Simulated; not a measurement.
# AlSiH₃ (triplet): RPA-PBE over a scan of the distance Al1–H4 along a hydrogen transfer, cc-pVDZ

Aim: run AlSiH₃ (triplet) with these functionals over a scan of the distance Al1–H4 along a hydrogen transfer, and hold them against the top wave-function level at the same points.

Computed with an electronic-structure code, Gaussian basis. Level: cc-pVDZ, all electrons in the functionals, frozen cores in the correlation of double hybrids and RPA.

The runs, in order: RPA-PBE, at 1.475 Å; 1.586 Å; 1.706 Å; 1.827 Å; 1.948 Å; 2.068 Å; 2.189 Å; 2.309 Å; 2.430 Å.

16 further runs of the same task are left out: 7 for a known fault of the program, 2 for a mislabelled method, 6 that didn't finish, 1 set aside as unsound or not needed.

### Step 1. The geometry

The geometry derives from fragments relaxed apart (PBE0/def2-TZVP) and kept rigid, so it is no stationary point. A hydrogen atom is moved between rigid fragments.

5 atoms, charge 0, spin multiplicity 3.

Atoms are counted from 1 here; the program's logs count them from 0.

Bond lengths: Al1–H2 1.586 Å, Al1–H3 1.586 Å, Al1–H4 1.586 Å. Angles: H2–Al1–H3 120.0°, H2–Al1–H4 120.0°, H3–Al1–H4 120.0°.

Coordinates:

```xyz
5
AlH3Si
Al   -1.8711    0.0000    0.0000
H    -2.6640    1.3734    0.0000
H    -2.6640   -1.3734    0.0000
H    -0.2852    0.0000    0.0000
Si    1.9990    0.0000    0.0000
```

No dispersion term is added.

The geometry shown and the zero of energy belong to the point 1.586 Å. The yardstick, UCCSDT(Q), and other wave-function levels (R restricted, U unrestricted, valence and pair active spaces) come from earlier runs.

### Step 2. RPA-PBE, 1.475 Å

File in.yaml:

```yaml
crystal:
  periodic: [false, false, false]
  atoms:
    - {symbol: Al, position_ang: [-1.869126, 0.000000, 0.000000]}
    - {symbol: H, position_ang: [-2.662050, 1.373384, 0.000000]}
    - {symbol: H, position_ang: [-2.662050, -1.373384, 0.000000]}
    - {symbol: H, position_ang: [-0.394126, 0.000000, 0.000000]}
    - {symbol: Si, position_ang: [2.000874, 0.000000, 0.000000]}
basis:
  gaussian: {orbitals: cc-pVDZ}
magnetization: {spin_polarized: true, initial_magnetization: 2}
hamiltonian: {xc: {name: PBE}}
correlation: {method: rpa, electrons: outside_noble_gas}
```

Started as:

```bash
dft run in.yaml --threads 1 --pin off --events-out ev --progress --plain --max-ram 2393MiB
```

The program printed:

```text
Functional definition: PBE
  name "PBE"
  cite "Perdew, Burke & Ernzerhof, Phys. Rev. Lett. 77, 3865 (1996) doi:10.1103/PhysRevLett.77.3865"
  parent pbe
  parameter kappa = 0.804
  parameter beta = 0.06672455060314922
  exchange = pbe_x(kappa = kappa, mu = beta*pi^2/3)
  correlation = pbe_c(beta = beta)
493 factors; integrals over basis functions are off by at most 1.2e-3 eV
mean field evaluation 1: about -14509.8185 eV, gradient 1.0e1 eV
mean field evaluation 2: about -14509.8151 eV, gradient 1.0e1 eV
mean field evaluation 4: about -14510.7266 eV, gradient 3.0e0 eV
mean field evaluation 8: about -14510.8688 eV, gradient 2.4e-2 eV
mean field evaluation 16: about -14510.8688 eV, gradient 6.5e-6 eV
mean field evaluation 32: about -14510.2882 eV, gradient 9.7e-2 eV
mean field evaluation 64: about -14506.2417 eV, gradient 1.0e1 eV
mean field evaluation 96: about -14510.2791 eV, gradient 7.8e-1 eV
mean field -14510.86882442 eV, -533.2645934774 hartree, gradient 1.5e-6 eV, S^2 2.004389; 13 other end points of the search recorded, 0 dependent functions left out
10 core orbitals not correlated: weight in the atoms' cores, before any rotation towards them, 1.000 or more for the frozen orbitals, at most 0.000 for the correlated occupied ones
reference -14489.01088769 eV, -532.4613291185 hartree; 6, 4 occupied and 35, 37 virtual orbitals, 493 factors
Total energy: -14497.15800076 eV, -532.7607300014 hartree
```

Run time: 8 s. Hardware: 1 thread of Intel Xeon Platinum 8488C, shared host.

From the report: ⟨S²⟩ of the determinant 2.004 (pure triplet: 2.00).

### Step 3. RPA-PBE, 1.586 Å

File in.yaml:

```yaml
crystal:
  periodic: [false, false, false]
  atoms:
    - {symbol: Al, position_ang: [-1.871050, 0.000000, 0.000000]}
    - {symbol: H, position_ang: [-2.663973, 1.373384, 0.000000]}
    - {symbol: H, position_ang: [-2.663973, -1.373384, 0.000000]}
    - {symbol: H, position_ang: [-0.285202, 0.000000, 0.000000]}
    - {symbol: Si, position_ang: [1.998950, 0.000000, 0.000000]}
basis:
  gaussian: {orbitals: cc-pVDZ}
magnetization: {spin_polarized: true, initial_magnetization: 2}
hamiltonian: {xc: {name: PBE}}
correlation: {method: rpa, electrons: outside_noble_gas}
```

The command is unchanged.

The program printed:

```text
Functional definition: PBE
  name "PBE"
  cite "Perdew, Burke & Ernzerhof, Phys. Rev. Lett. 77, 3865 (1996) doi:10.1103/PhysRevLett.77.3865"
  parent pbe
  parameter kappa = 0.804
  parameter beta = 0.06672455060314922
  exchange = pbe_x(kappa = kappa, mu = beta*pi^2/3)
  correlation = pbe_c(beta = beta)
493 factors; integrals over basis functions are off by at most 1.3e-3 eV
mean field evaluation 1: about -14510.1127 eV, gradient 9.9e0 eV
mean field evaluation 2: about -14510.1100 eV, gradient 9.9e0 eV
mean field evaluation 4: about -14510.9436 eV, gradient 2.8e0 eV
mean field evaluation 8: about -14511.0743 eV, gradient 4.3e-2 eV
mean field evaluation 16: about -14511.0743 eV, gradient 6.4e-6 eV
mean field evaluation 32: about -14508.5092 eV, gradient 1.2e-6 eV
mean field evaluation 64: about -14510.4772 eV, gradient 4.9e-1 eV
mean field evaluation 96: about -14510.6332 eV, gradient 3.3e0 eV
mean field evaluation 128: about -14510.4205 eV, gradient 1.0e0 eV
mean field -14511.07434058 eV, -533.2721460568 hartree, gradient 6.4e-6 eV, S^2 2.004658; 14 other end points of the search recorded, 0 dependent functions left out
10 core orbitals not correlated: weight in the atoms' cores, before any rotation towards them, 1.000 or more for the frozen orbitals, at most 0.000 for the correlated occupied ones
reference -14489.09010767 eV, -532.4642403988 hartree; 6, 4 occupied and 35, 37 virtual orbitals, 493 factors
Total energy: -14497.28565262 eV, -532.7654211205 hartree
```

Run time: 12 s. Hardware: 1 thread of Intel Xeon Platinum 8488C, shared host.

From the report: ⟨S²⟩ of the determinant 2.005 (pure triplet: 2.00).

### Step 4. RPA-PBE, 1.706 Å

File in.yaml:

```yaml
crystal:
  periodic: [false, false, false]
  atoms:
    - {symbol: Al, position_ang: [-1.873135, 0.000000, 0.000000]}
    - {symbol: H, position_ang: [-2.666058, 1.373384, 0.000000]}
    - {symbol: H, position_ang: [-2.666058, -1.373384, 0.000000]}
    - {symbol: H, position_ang: [-0.167135, 0.000000, 0.000000]}
    - {symbol: Si, position_ang: [1.996865, 0.000000, 0.000000]}
basis:
  gaussian: {orbitals: cc-pVDZ}
magnetization: {spin_polarized: true, initial_magnetization: 2}
hamiltonian: {xc: {name: PBE}}
correlation: {method: rpa, electrons: outside_noble_gas}
```

Same command.

The program printed:

```text
Functional definition: PBE
  name "PBE"
  cite "Perdew, Burke & Ernzerhof, Phys. Rev. Lett. 77, 3865 (1996) doi:10.1103/PhysRevLett.77.3865"
  parent pbe
  parameter kappa = 0.804
  parameter beta = 0.06672455060314922
  exchange = pbe_x(kappa = kappa, mu = beta*pi^2/3)
  correlation = pbe_c(beta = beta)
493 factors; integrals over basis functions are off by at most 1.6e-3 eV
mean field evaluation 1: about -14510.2226 eV, gradient 9.8e0 eV
mean field evaluation 2: about -14510.2196 eV, gradient 9.8e0 eV
mean field evaluation 4: about -14511.0834 eV, gradient 1.8e0 eV
mean field evaluation 8: about -14511.1332 eV, gradient 5.8e-2 eV
mean field evaluation 16: about -14511.1332 eV, gradient 5.7e-6 eV
mean field evaluation 32: about -14509.8494 eV, gradient 3.5e0 eV
mean field evaluation 64: about -14510.4014 eV, gradient 2.5e-1 eV
mean field evaluation 96: about -14508.5736 eV, gradient 3.2e0 eV
mean field evaluation 128: about -14508.6617 eV, gradient 2.7e0 eV
mean field -14511.13322767 eV, -533.2743101177 hartree, gradient 5.7e-6 eV, S^2 2.004999; 15 other end points of the search recorded, 0 dependent functions left out
10 core orbitals not correlated: weight in the atoms' cores, before any rotation towards them, 1.000 or more for the frozen orbitals, at most 0.000 for the correlated occupied ones
reference -14488.97827387 eV, -532.4601305825 hartree; 6, 4 occupied and 35, 37 virtual orbitals, 493 factors
Total energy: -14497.25654414 eV, -532.7643514039 hartree
```

Wall time 10 s (1 thread of Intel Xeon Platinum 8488C, shared host).

From the report: ⟨S²⟩ of the determinant 2.005 (pure triplet: 2.00).

From 1.586 Å: +0.029 eV.

### Step 5. RPA-PBE, 1.827 Å

File in.yaml:

```yaml
crystal:
  periodic: [false, false, false]
  atoms:
    - {symbol: Al, position_ang: [-1.875234, 0.000000, 0.000000]}
    - {symbol: H, position_ang: [-2.668158, 1.373384, 0.000000]}
    - {symbol: H, position_ang: [-2.668158, -1.373384, 0.000000]}
    - {symbol: H, position_ang: [-0.048234, 0.000000, 0.000000]}
    - {symbol: Si, position_ang: [1.994766, 0.000000, 0.000000]}
basis:
  gaussian: {orbitals: cc-pVDZ}
magnetization: {spin_polarized: true, initial_magnetization: 2}
hamiltonian: {xc: {name: PBE}}
correlation: {method: rpa, electrons: outside_noble_gas}
```

Same command.

The program printed:

```text
Functional definition: PBE
  name "PBE"
  cite "Perdew, Burke & Ernzerhof, Phys. Rev. Lett. 77, 3865 (1996) doi:10.1103/PhysRevLett.77.3865"
  parent pbe
  parameter kappa = 0.804
  parameter beta = 0.06672455060314922
  exchange = pbe_x(kappa = kappa, mu = beta*pi^2/3)
  correlation = pbe_c(beta = beta)
494 factors; integrals over basis functions are off by at most 1.9e-3 eV
mean field evaluation 1: about -14510.1599 eV, gradient 9.9e0 eV
mean field evaluation 2: about -14510.1562 eV, gradient 9.9e0 eV
mean field evaluation 4: about -14510.9073 eV, gradient 3.5e0 eV
mean field evaluation 8: about -14511.0901 eV, gradient 6.2e-2 eV
mean field evaluation 16: about -14511.0902 eV, gradient 6.9e-6 eV
mean field evaluation 32: about -14507.7216 eV, gradient 1.0e1 eV
mean field evaluation 64: about -14510.9197 eV, gradient 3.1e0 eV
mean field evaluation 96: about -14510.5390 eV, gradient 1.2e0 eV
mean field evaluation 128: about -14510.3513 eV, gradient 6.5e-2 eV
mean field -14511.09015872 eV, -533.2727273629 hartree, gradient 1.9e-6 eV, S^2 2.005394; 14 other end points of the search recorded, 0 dependent functions left out
10 core orbitals not correlated: weight in the atoms' cores, before any rotation towards them, 1.000 or more for the frozen orbitals, at most 0.000 for the correlated occupied ones
reference -14488.72956574 eV, -532.4509907274 hartree; 6, 4 occupied and 35, 37 virtual orbitals, 494 factors
Total energy: -14497.12920766 eV, -532.7596718742 hartree
```

It took 12 s on 1 thread of Intel Xeon Platinum 8488C, shared host.

From the report: ⟨S²⟩ of the determinant 2.005 (pure triplet: 2.00).

From 1.586 Å: +0.156 eV.

### Step 6. RPA-PBE, 1.948 Å

File in.yaml:

```yaml
crystal:
  periodic: [false, false, false]
  atoms:
    - {symbol: Al, position_ang: [-1.877333, 0.000000, 0.000000]}
    - {symbol: H, position_ang: [-2.670257, 1.373384, 0.000000]}
    - {symbol: H, position_ang: [-2.670257, -1.373384, 0.000000]}
    - {symbol: H, position_ang: [0.070667, 0.000000, 0.000000]}
    - {symbol: Si, position_ang: [1.992667, 0.000000, 0.000000]}
basis:
  gaussian: {orbitals: cc-pVDZ}
magnetization: {spin_polarized: true, initial_magnetization: 2}
hamiltonian: {xc: {name: PBE}}
correlation: {method: rpa, electrons: outside_noble_gas}
```

Launched as before.

The program printed:

```text
Functional definition: PBE
  name "PBE"
  cite "Perdew, Burke & Ernzerhof, Phys. Rev. Lett. 77, 3865 (1996) doi:10.1103/PhysRevLett.77.3865"
  parent pbe
  parameter kappa = 0.804
  parameter beta = 0.06672455060314922
  exchange = pbe_x(kappa = kappa, mu = beta*pi^2/3)
  correlation = pbe_c(beta = beta)
495 factors; integrals over basis functions are off by at most 1.9e-3 eV
mean field evaluation 1: about -14509.9303 eV, gradient 1.0e1 eV
mean field evaluation 2: about -14509.9275 eV, gradient 1.0e1 eV
mean field evaluation 4: about -14509.7477 eV, gradient 9.0e0 eV
mean field evaluation 8: about -14510.9890 eV, gradient 1.1e-1 eV
mean field evaluation 16: about -14510.9892 eV, gradient 4.7e-5 eV
mean field evaluation 32: about -14509.1679 eV, gradient 1.3e-6 eV
mean field evaluation 64: about -14510.3201 eV, gradient 7.0e-1 eV
mean field evaluation 96: about -14510.2308 eV, gradient 3.7e-1 eV
mean field evaluation 128: about -14507.0791 eV, gradient 1.2e1 eV
mean field -14510.98918378 eV, -533.2690166023 hartree, gradient 6.3e-6 eV, S^2 2.005844; 14 other end points of the search recorded, 0 dependent functions left out
10 core orbitals not correlated: weight in the atoms' cores, before any rotation towards them, 1.000 or more for the frozen orbitals, at most 0.000 for the correlated occupied ones
reference -14488.39669363 eV, -532.4387579030 hartree; 6, 4 occupied and 35, 37 virtual orbitals, 495 factors
Total energy: -14496.95827001 eV, -532.7533900316 hartree
```

It took 12 s on 1 thread of Intel Xeon Platinum 8488C, shared host.

From the report: ⟨S²⟩ of the determinant 2.006 (pure triplet: 2.00).

From 1.586 Å: +0.327 eV.

(Part 1 of 2 ends here.)
